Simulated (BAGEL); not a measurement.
# CH4S (methanethiol): HF/STO-3G (density fitting with cc-pvqz-jkfit)

What is the vertical ionisation energy of CH4S (methanethiol) at HF/STO-3G (density fitting with cc-pvqz-jkfit)? 

Program for the calculation: BAGEL 1.2.2.

3 further runs of the same task are left out: 2 that didn't finish, 1 set aside as unsound or not needed.

**The experiment to reproduce.**

NIST CCCBDB quotes, for the gas: vertical ionisation energy 9.44 eV.

The runs below are set against these values where they give the same quantity.

**1. The system as given**

CH4S has 6 atoms, charge 0, and is taken as a singlet. As SMILES, `CS`. The coordinates come from a PBE0-D4/def2-TZVP relaxation.

Bond lengths: C1–S2 1.806 Å, C1–H3 1.089 Å, C1–H4 1.090 Å, C1–H5 1.089 Å, S2–H6 1.342 Å. Angles: C1–S2–H6 97.1°, S2–C1–H3 111.5°, S2–C1–H4 106.2°, S2–C1–H5 111.5°, H3–C1–H4 108.6°, H3–C1–H5 110.3°, H4–C1–H5 108.6°.

**2. A single-point energy at HF/STO-3G (density fitting with cc-pvqz-jkfit)**

File input.json:

```json
{ "bagel" : [

{
  "title" : "molecule",
  "basis" : "sto-3g",
  "df_basis" : "cc-pvqz-jkfit",
  "angstrom" : true,
  "geometry" : [
    { "atom" : "C", "xyz" : [      -0.144730,      -0.282510,      -0.375110 ] },
    { "atom" : "S", "xyz" : [       0.565000,       0.041950,       1.253720 ] },
    { "atom" : "H", "xyz" : [      -1.183620,       0.040360,      -0.430010 ] },
    { "atom" : "H", "xyz" : [      -0.109440,      -1.363350,      -0.511920 ] },
    { "atom" : "H", "xyz" : [       0.439040,       0.186520,      -1.166170 ] },
    { "atom" : "H", "xyz" : [       0.433740,       1.377050,       1.229490 ] }
  ]
},

{ "title" : "hf" },

{ "title" : "print", "file" : "orbitals.molden", "orbitals" : true }

]}
```

On the command line:

```sh
$ BAGEL_NUM_THREADS=1 BAGEL input.json > input.out
```

What it wrote:

```text
* using 1 threads per process

  ===============================================================
  ===============================================================

  *** Geometry ***

  { "atom" : "C", "xyz" : [     -0.273500,     -0.533867,     -0.708855 ] },
  { "atom" : "S", "xyz" : [      1.067695,      0.079274,      2.369187 ] },
  { "atom" : "H", "xyz" : [     -2.236718,      0.076269,     -0.812601 ] },
  { "atom" : "H", "xyz" : [     -0.206812,     -2.576358,     -0.967389 ] },
  { "atom" : "H", "xyz" : [      0.829665,      0.352472,     -2.203742 ] },
  { "atom" : "H", "xyz" : [      0.819650,      2.602247,      2.323399 ] },

  Number of auxiliary basis functions:      458

  Since a DF basis is specified, we compute 2- and 3-index integrals:
    o Being stored without compression. Storage requirement is 0.001 GB

  Number of basis functions:       18
  Number of electrons      :       26

    * METHOD: MOLECULE                             0.11

  *** RHF ***

  === Nuclear Repulsion ===
    56.5351497599

      * DIIS with orbital gradients will be used.

  === RHF iteration (sto-3g) ===
      0       -432.86661671          0.01464144           0.01
      1       -432.89411923          0.00353032           0.01
      2       -432.89542521          0.00072207           0.01
      3       -432.89550739          0.00010243           0.01
      4       -432.89550917          0.00001179           0.01
      5       -432.89550919          0.00000158           0.01
      6       -432.89550919          0.00000010           0.01
      7       -432.89550919          0.00000002           0.01
      8       -432.89550919          0.00000000           0.01
    * SCF iteration converged.

    * Permanent dipole moment:
           (    0.149729,    -0.205189,     0.289294) a.u.

    * METHOD: HF                                   0.08

    * METHOD: PRINT                                0.00

  ===============================================================
```

Wall time 0.34 s (1 thread of Arm Neoverse V2, shared host); peak memory 0.081 GiB.

**3. The doublet cation**

File job.json:

```json
{ "bagel" : [

{
  "title" : "molecule",
  "basis" : "sto-3g",
  "df_basis" : "cc-pvqz-jkfit",
  "angstrom" : true,
  "geometry" : [
    { "atom" : "C", "xyz" : [   -0.144730,   -0.282510,   -0.375110 ] },
    { "atom" : "S", "xyz" : [    0.565000,    0.041950,    1.253720 ] },
    { "atom" : "H", "xyz" : [   -1.183620,    0.040360,   -0.430010 ] },
    { "atom" : "H", "xyz" : [   -0.109440,   -1.363350,   -0.511920 ] },
    { "atom" : "H", "xyz" : [    0.439040,    0.186520,   -1.166170 ] },
    { "atom" : "H", "xyz" : [    0.433740,    1.377050,    1.229490 ] }
  ]
},
{
  "title" : "uhf",
  "charge" : 1,
  "nopen" : 1
},
{
  "title" : "print",
  "file" : "orbitals.molden",
  "orbitals" : true
}

]}
```

On the command line:

```sh
$ BAGEL_NUM_THREADS=1 BAGEL job.json > job.out
```

What it wrote:

```text
* using 1 threads per process

  ===============================================================
  ===============================================================

  *** Geometry ***

  { "atom" : "C", "xyz" : [     -0.273500,     -0.533867,     -0.708855 ] },
  { "atom" : "S", "xyz" : [      1.067695,      0.079274,      2.369187 ] },
  { "atom" : "H", "xyz" : [     -2.236718,      0.076269,     -0.812601 ] },
  { "atom" : "H", "xyz" : [     -0.206812,     -2.576358,     -0.967389 ] },
  { "atom" : "H", "xyz" : [      0.829665,      0.352472,     -2.203742 ] },
  { "atom" : "H", "xyz" : [      0.819650,      2.602247,      2.323399 ] },

  Number of auxiliary basis functions:      458

  Since a DF basis is specified, we compute 2- and 3-index integrals:
    o Being stored without compression. Storage requirement is 0.001 GB

  Number of basis functions:       18
  Number of electrons      :       26

    * METHOD: MOLECULE                             0.11

  *** Open-shell HF ***

  === Nuclear Repulsion ===
    56.5351497599

      * DIIS with orbital gradients will be used.

  === UHF iteration (sto-3g) ===
      0       -432.64655566          0.02643924           0.01
      1       -432.67109670          0.00754027           0.01
      2       -432.67357856          0.00248646           0.01
      3       -432.67401475          0.00096799           0.01
      4       -432.67417722          0.00013784           0.01
      5       -432.67421212          0.00001688           0.01
      6       -432.67422324          0.00000442           0.01
      7       -432.67422675          0.00000278           0.01
      8       -432.67422918          0.00000084           0.01
      9       -432.67422931          0.00000043           0.01
     10       -432.67422931          0.00000013           0.01
     11       -432.67422931          0.00000002           0.01
     12       -432.67422931          0.00000001           0.01
    * SCF iteration converged.

    * S^2 (UHF) is 0.7585

    * Permanent dipole moment:
           (    0.041281,    -0.532380,    -0.014716) a.u.

    * METHOD: UHF                                  0.17

    * METHOD: PRINT                                0.00

  ===============================================================
```

It took 0.44 s on 1 thread of Arm Neoverse V2, shared host; peak memory 0.11 GiB.

**4. What came out**

At HF/STO-3G (density fitting with cc-pvqz-jkfit):

| quantity | value |
| --- | --- |
| singlet CH4S: total energy | -432.89551 Eh |
| singlet CH4S: dipole moment | 0.98 D |
| singlet CH4S: HOMO energy | -7.05 eV |
| singlet CH4S: LUMO energy | 12.59 eV |
| singlet CH4S: HOMO–LUMO gap | 19.64 eV |
| doublet cation: total energy | -432.67423 Eh |
| doublet cation: ⟨S²⟩ | 0.758 |
| vertical ionisation energy (to the doublet cation) | 6.021 eV |

Removing an electron at fixed nuclei costs 6.02 eV (139 kcal/mol). −ε(HOMO) before ionisation, 7.05 eV, is 1.03 eV above this ionisation energy. The measured vertical value is 9.44 eV (NIST CCCBDB): this level is 3.42 eV (36 %) too low. In a minimal basis such a difference can be off by several eV, whatever the method.
